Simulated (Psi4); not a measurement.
**HNC (hydrogen isocyanide), step by step**

Aim: a geometry optimisation (SVWN-RPA/cc-pVDZ), then the harmonic vibrations, then a single-point energy (MP2/cc-pVTZ) of HNC (hydrogen isocyanide). 

The calculation is run with Psi4 1.11.

**What was measured.**

NIST CCCBDB quotes, for the gas: dipole moment 3.05 D.

How close the calculation comes is told below.

## Step 1: The system as given

The species is HNC (3 atoms), meant as a singlet with charge 0. SMILES: `[C-]#[NH+]`. All atoms were displaced at random from a relaxed shape. The run starts from this shape.

Bond lengths: C1–N2 1.192 Å, N2–H3 0.972 Å. Angles: C1–N2–H3 177.3°.

## Step 2: A structure relaxation at SVWN-RPA/cc-pVDZ (density fitting) (run 1)

File calc.dat:

```
memory 1600 mb

molecule molecule1 {
  C     -0.605307     0.926112    -0.247174
  N      0.021860    -0.049496     0.027511
  H      0.551545    -0.843617     0.209782
  symmetry c1
}

set basis cc-pVDZ
set reference rks
set geom_maxiter 60

result, w = optimize('svwn', return_wfn=True)
print_variables()
```

Started as:

```sh
$ psi4 -n 1 calc.dat calc.out
```

calc.out:

```text
Psi4 1.11 release

gradient() will perform analytic gradient computation.

   => Loading Basis Set <=

    Name: CC-PVDZ
    Role: ORBITAL
    Keyword: BASIS

         ---------------------------------------------------------
                                   SCF
                              RKS Reference
                        1 Threads,   1525 MiB Core
         ---------------------------------------------------------

  ==> Geometry <==

    Molecular point group: c1
    Full point group: Cs

    Geometry (in Angstrom), charge = 0, multiplicity = 1:

       Center              X                  Y                   Z               Mass
    ------------   -----------------  -----------------  -----------------  -----------------
         C           -0.677629912689     0.169868875583    -0.000000000000    12.000000000000
         N            0.477779077611    -0.122759438003     0.000000000000    14.003074004430
         H            1.429993426073    -0.316936969887     0.000000000000     1.007825032230

  Running in c1 symmetry.

  Rotational constants: A =  10421.65371  B =      1.47557  C =      1.47536 [cm^-1]
  Rotational constants: A = 312433318.18652  B =  44236.42648  C =  44230.16407 [MHz]
  Nuclear repulsion =   23.926738646662521

  Charge       = 0
  Multiplicity = 1
  Electrons    = 14
  Nalpha       = 7
  Nbeta        = 7

  ==> Algorithm <==

  SCF Algorithm Type is DF.
  DIIS enabled.
  MOM disabled.
  Fractional occupation disabled.
  Guess Type is SAD.
  Energy threshold   = 1.00e-08
  Density threshold  = 1.00e-08
  Integral threshold = 1.00e-12

  ==> Primary Basis <==

  Basis Set: CC-PVDZ
    Blend: CC-PVDZ
    Number of shells: 15
    Number of basis functions: 33
    Number of Cartesian functions: 35
    Spherical Harmonics?: true
    Max angular momentum: 2

  ==> DFT Potential <==

   => LibXC <=

    Version 7.1.2

   => Composite Functional: SVWN <=

    Slater exchange
    Vosko, Wilk & Nusair (VWN5_RPA)

    Deriv               =              1
    GGA                 =          FALSE
    Meta                =          FALSE

    Exchange Hybrid     =          FALSE
    MP2 Hybrid          =          FALSE

   => Exchange Functionals <=

    1.0000         XC_LDA_X

   => Correlation Functionals <=

    1.0000   XC_LDA_C_VWN_RPA

   => LibXC Density Thresholds  <==

    XC_LDA_C_VWN_RPA:  1.00E-15
    XC_LDA_X:  1.00E-15

   => Molecular Quadrature <=

    Radial Scheme          =       TREUTLER
    Pruning Scheme         =           NONE
    Nuclear Scheme         =       TREUTLER

    Blocking Scheme        =         OCTREE
    BS radius alpha        =              1
    Pruning alpha          =              1
    Radial Points          =             75
    Spherical Points       =            302
    Total Points           =          65090
    Total Blocks           =            545
    Max Points             =            255
    Max Functions          =             33
    Weights Tolerance      =       1.00E-15

   => Loading Basis Set <=

    Name: (CC-PVDZ AUX)
    Role: JKFIT
    Keyword: DF_BASIS_SCF

  ==> Integral Setup <==

  DFHelper Memory: AOs need 0.002 GiB; user supplied 1.102 GiB.
  SCF_SUBTYPE=INCORE selected. In-core MEM_DF algorithm will be used.
  Using in-core AOs.

  ==> MemDFJK: Density-Fitted J/K Matrices <==

    J tasked:                   Yes
    K tasked:                    No
    wK tasked:                   No
    Memory [MiB]:              1128
    Algorithm:                 Core
    Schwarz Cutoff:           1E-12
    Mask sparsity (%):       0.0000
    Fitting Condition:        1E-10

   => Auxiliary Basis Set <=

  Basis Set: (CC-PVDZ AUX)
    Blend: CC-PVDZ-JKFIT
    Number of shells: 57
    Number of basis functions: 163
    Number of Cartesian functions: 187
    Spherical Harmonics?: true
    Max angular momentum: 3

  Cached 100.0% of DFT collocation blocks in 0.015 [GiB].

  Minimum eigenvalue in the overlap matrix is 8.8770292733E-03.
  Reciprocal condition number of the overlap matrix is 2.4094617656E-03.
    Using symmetric orthogonalization.

  ==> Pre-Iterations <==

  SCF Guess: Superposition of Atomic Densities via on-the-fly atomic UHF (no occupation information).

   -------------------------
    Irrep   Nso     Nmo
   -------------------------
     A         33      33
   -------------------------
    Total      33      33
   -------------------------

  ==> Iterations <==

                           Total Energy        Delta E     RMS |[F,P]|

   @DF-RKS iter SAD:   -92.44487005233279   -9.24449e+01   0.00000e+00
   @DF-RKS iter   1:   -92.71455710372952   -2.69687e-01   1.68288e-02 DIIS/ADIIS
   @DF-RKS iter   2:   -92.50563530873515    2.08922e-01   2.63898e-02 DIIS/ADIIS
   @DF-RKS iter   3:   -92.79580744613762   -2.90172e-01   1.03658e-02 DIIS/ADIIS
   @DF-RKS iter   4:   -92.85906597655642   -6.32585e-02   1.62592e-03 DIIS/ADIIS
   @DF-RKS iter   5:   -92.86047817562581   -1.41220e-03   1.38459e-04 DIIS/ADIIS
   @DF-RKS iter   6:   -92.86048877723613   -1.06016e-05   3.56711e-05 DIIS
   @DF-RKS iter   7:   -92.86048942336733   -6.46131e-07   1.63931e-06 DIIS
   @DF-RKS iter   8:   -92.86048942470460   -1.33727e-09   1.04356e-07 DIIS
   @DF-RKS iter   9:   -92.86048942471031   -5.71276e-12   3.44854e-08 DIIS
   @DF-RKS iter  10:   -92.86048942471132   -1.00897e-12   7.85246e-09 DIIS
  Energy and wave function converged.

  ==> Post-Iterations <==

   Electrons on quadrature grid:
      Ntotal   =   13.9999998070 ; deviation = -1.930e-07

    Orbital Energies [Eh]
    ---------------------

    Doubly Occupied:

[... 22 lines left out ...]
    Nuclear Repulsion Energy =             23.9267386466625211
[... 2 lines left out ...]
    DFT Exchange-Correlation Energy =     -12.0462784418315909
[... 2 lines left out ...]
    Total Energy =                        -92.8604894247113180
[... 16 lines left out ...]
 Dipole Z            :         -0.0000000            0.0000000           -0.0000000
[... 115 lines left out ...]
	Measures of convergence in internal coordinates in au.
[... 81 lines left out ...]
    Weights Tolerance      =       1.00E-15
[... 42 lines left out ...]
   @DF-RKS iter   1:   -92.86196450543549   -7.84926e-03   8.85887e-04 DIIS/ADIIS
[... 2 lines left out ...]
   @DF-RKS iter   4:   -92.86237673203020   -3.56240e-06   1.40947e-05 DIIS
[... 2 lines left out ...]
   @DF-RKS iter   7:   -92.86237683890467   -8.48388e-12   2.76802e-08 DIIS
[... 8 lines left out ...]
    Final Occupation by Irrep:
[... 10 lines left out ...]
    One-Electron Energy =                -172.6967891162844921
[... 2 lines left out ...]
    Empirical Dispersion Energy =           0.0000000000000000
[... 16 lines left out ...]
 Dipole X            :         -0.1648618            1.3729849            1.2081231
[... 42 lines left out ...]
    Weights Tolerance      =       1.00E-15
[... 48 lines left out ...]
	   Step    Total Energy     Delta E     Max Force     RMS Force      Max Disp      RMS Disp
[... 85 lines left out ...]
                           Total Energy        Delta E     RMS |[F,P]|
[... 3 lines left out ...]
   @DF-RKS iter   2:   -92.86238360552447    1.41576e-08   1.53311e-05 DIIS
[... 2 lines left out ...]
   @DF-RKS iter   5:   -92.86238373733741   -6.98748e-10   8.36836e-08 DIIS
[... 8 lines left out ...]
    Final Occupation by Irrep:
[... 10 lines left out ...]
    One-Electron Energy =                -172.6859136980799576
[... 2 lines left out ...]
    Empirical Dispersion Energy =           0.0000000000000000
[... 16 lines left out ...]
 Dipole X            :         -0.1654385            1.3722088            1.2067703
[... 42 lines left out ...]
    Weights Tolerance      =       1.00E-15
[... 48 lines left out ...]
	   Step    Total Energy     Delta E     Max Force     RMS Force      Max Disp      RMS Disp
[... 85 lines left out ...]
                           Total Energy        Delta E     RMS |[F,P]|
[... 3 lines left out ...]
   @DF-RKS iter   2:   -92.86239502548334   -1.49026e-07   3.56869e-05 DIIS
[... 2 lines left out ...]
   @DF-RKS iter   5:   -92.86239564022303   -3.19635e-09   3.50698e-07 DIIS
[... 2 lines left out ...]
  Energy and wave function converged.
[... 16 lines left out ...]
    Nuclear Repulsion Energy =             23.8949751858264960
[... 2 lines left out ...]
    DFT Exchange-Correlation Energy =     -12.0379051403656305
[... 2 lines left out ...]
    Total Energy =                        -92.8623956403152704
[... 16 lines left out ...]
 Dipole Z            :         -0.0000000            0.0000000           -0.0000000
[... 84 lines left out ...]
	Measures of convergence in internal coordinates in au.
[... 70 lines left out ...]
    Weights Tolerance      =       1.00E-15
[... 22 lines left out ...]
   @DF-RKS iter   1:   -91.51098506153768   -1.33520e+00   5.03388e-02 DIIS/ADIIS
[... 2 lines left out ...]
   @DF-RKS iter   4:   -92.69434595172727   -6.30385e-02   1.77056e-02 DIIS/ADIIS
[... 2 lines left out ...]
   @DF-RKS iter   7:   -92.86238888559770   -4.02134e-05   1.06814e-04 DIIS/ADIIS
[... 2 lines left out ...]
   @DF-RKS iter  10:   -92.86239786069115   -1.45765e-08   8.53077e-07 DIIS
[... 2 lines left out ...]
  Energy and wave function converged.
[... 33 lines left out ...]
    Nuclear Repulsion Energy =             23.8989632561528289
[... 2 lines left out ...]
    DFT Exchange-Correlation Energy =     -12.0381626932304897
[... 2 lines left out ...]
    Total Energy =                        -92.8623978610392555
[... 13 lines left out ...]
 L = 1.  Multiply by 2.5417464519 to convert [e a0] to [Debye]
 Dipole X            :         -0.0000127            0.0000796            0.0000669
 Dipole Y            :         -0.0000000           -0.0000000           -0.0000000
 Dipole Z            :         -0.1691614            1.4063361            1.2371747
 Magnitude           :                                                    1.2371747

 ------------------------------------------------------------------------------------

	total time  =          1 seconds =       0.02 minutes

         ------------------------------------------------------------
                                   SCF GRAD
         ------------------------------------------------------------

  ==> Geometry <==

    Molecular point group: c1
    Full point group: C1

    Geometry (in Angstrom), charge = 0, multiplicity = 1:

       Center              X                  Y                   Z               Mass
    ------------   -----------------  -----------------  -----------------  -----------------
         C           -0.000003292281    -0.000000000000    -0.694786514961    12.000000000000
         N           -0.000003292281     0.000000000000     0.487324225060    14.003074004430
         H            0.000084944740    -0.000000000000     1.501650528086     1.007825032230

  Nuclear repulsion =   23.898963256152829

   => Molecular Quadrature <=

    Radial Scheme          =       TREUTLER
    Pruning Scheme         =           NONE
    Nuclear Scheme         =       TREUTLER

    Blocking Scheme        =         OCTREE
    BS radius alpha        =              1
    Pruning alpha          =              1
    Radial Points          =             75
    Spherical Points       =            302
    Total Points           =          65101
    Total Blocks           =            559
    Max Points             =            256
    Max Functions          =             33
    Weights Tolerance      =       1.00E-15

  -Total Gradient:
     Atom            X                  Y                   Z
    ------   -----------------  -----------------  -----------------
       1        0.000000979905    -0.000000000034    -0.000052268995
       2       -0.000002121937    -0.000000000384     0.000015221462
       3        0.000001144314     0.000000000418     0.000029822836

	total time  =          1 seconds =       0.02 minutes

    			-----------------------------------------

    			 OPTKING 3.0: for geometry optimizations

    			        with contributions from

    			-----------------------------------------

	                            ===> Fragment 1 <==

	 Z (Atomic Numbers)          Masses                          Geom
	       6.000000            12.000000         -0.00000622 -0.00000000 -1.31295623
	       7.000000            14.003074         -0.00000622  0.00000000  0.92090932
	       1.000000             1.007825          0.00016052 -0.00000000  2.83770823

	 - Coordinate -           - BOHR/RAD -       - ANG/DEG -
	 R(1,2)           =         2.233866           1.182111
	 R(2,3)           =         1.916799           1.014326
	 L(1,2,3)         =         3.141506         179.995016
	 l(1,2,3)         =         3.141593         180.000000

	        --- Internal Coordinate Step in ANG or DEG, aJ/ANG or AJ/DEG ---
	-------------------------------------------------------------------------------
	           Coordinate      Previous         Force          Change          New
	           ----------      --------        ------          ------        ------
	               R(1,2)       1.18211       -0.00041       -0.00002       1.18209
	               R(2,3)       1.01433       -0.00027       -0.00003       1.01430
	             L(1,2,3)     179.99502        0.00000        0.00499     180.00000
	             l(1,2,3)     180.00000       -0.00000       -0.00000     180.00000
	-------------------------------------------------------------------------------

	                                 ==> Convergence Check <==

	Measures of convergence in internal coordinates in au.

	Criteria marked as inactive (o), active & met (*), and active & unmet ( ).

	----------------------------------------------------------------------------------------------
	   Step    Total Energy     Delta E     Max Force     RMS Force      Max Disp      RMS Disp
	----------------------------------------------------------------------------------------------
	  Convergence Criteria     1.00e-06 *    3.00e-04 *             o    1.20e-03 *             o
	----------------------------------------------------------------------------------------------
	     5     -92.86239786   -2.22e-06      4.99e-05 *    2.97e-05 o    8.71e-05 *    5.63e-05 o  ~
	----------------------------------------------------------------------------------------------

Next Geometry in Ang
	Fragment 1 (Ang)

	    C  -0.0000178978  -0.0000000004  -0.6947615998
	    N   0.0000283371   0.0000000009   0.4873271778
	    H   0.0000679209  -0.0000000005   1.5016226601

    Final optimized geometry and variables:
    Molecular point group: c1
    Full point group: C1

    Geometry (in Angstrom), charge = 0, multiplicity = 1:

    C           -0.000003292281    -0.000000000000    -0.694786514961
    N           -0.000003292281     0.000000000000     0.487324225060
    H            0.000084944740    -0.000000000000     1.501650528086

  Variable Map:
  ----------------------------------------------------------------------------
  "CURRENT ENERGY"              =>     -92.862397861039
  "CURRENT REFERENCE ENERGY"    =>     -92.862397861039
  "DD SOLVATION ENERGY"         =>       0.000000000000
  "DFT FUNCTIONAL TOTAL ENERGY" =>     -92.862397861039
  "DFT TOTAL ENERGY"            =>     -92.862397861039
  "DFT VV10 ENERGY"             =>       0.000000000000
  "DFT XC ENERGY"               =>     -12.038162693230
  "GRID ELECTRONS ALPHA"        =>       6.999999880130
  "GRID ELECTRONS BETA"         =>       6.999999880130
  "GRID ELECTRONS TOTAL"        =>      13.999999760259
  "NUCLEAR REPULSION ENERGY"    =>      23.898963256153
  "ONE-ELECTRON ENERGY"         =>    -172.686787844143
  "OPTIMIZATION ITERATIONS"     =>       5.000000000000
  "PCM POLARIZATION ENERGY"     =>       0.000000000000
  "PE ENERGY"                   =>       0.000000000000
  "SCF ITERATION ENERGY"        =>     -92.862397861039
  "SCF ITERATIONS"              =>      12.000000000000
  "SCF TOTAL ENERGY"            =>     -92.862397861039
  "TWO-ELECTRON ENERGY"         =>      67.963589420181
  "XC GRID RADIAL POINTS"       =>      75.000000000000
  "XC GRID SPHERICAL POINTS"    =>     302.000000000000
  "XC GRID TOTAL POINTS"        =>   65101.000000000000

  Array Variable Map:
  ----------------------------------------------------------------------------
  "CURRENT DIPOLE"              =>       0.000066926933 ... 1.237174746882 1 by 3
  "CURRENT GRADIENT"            =>       0.000000979905 ... 0.000029822836 3 by 3
  "DFT TOTAL GRADIENT"          =>       0.000000979905 ... 0.000029822836 3 by 3
  "SCF DIPOLE"                  =>       0.000066926933 ... 1.237174746882 1 by 3
  "SCF TOTAL ENERGIES"          =>     -90.175788528753 ... -92.862397861039 1 by 13
  "SCF TOTAL GRADIENT"          =>       0.000000979905 ... 0.000029822836 3 by 3

    Psi4 run time: 0:00:06.64

[set-up sections that repeat, and orbital energies of the middle runs, are left out above]
```

The script printed:

```text
Optimizer: Optimization complete!
```

Wall time 8.1 s (1 thread of Intel Xeon Platinum 8259CL at 2.50GHz (Skylake/Cascade Lake), shared host); peak memory 0.25 GiB.

The path in brief:

```tsv
step	energy from the first frame kept (eV)	largest force (eV/Å)
0	0.0000	3.3481
1	-0.0514	0.1127
2	-0.0515	0.0430
3	-0.0519	0.0251
4	-0.0519	0.0027
```

After the run. Bond lengths: C1–N2 1.182 Å, N2–H3 1.014 Å. Angles: C1–N2–H3 180.0°.

(Continued in part 2 of 2.)
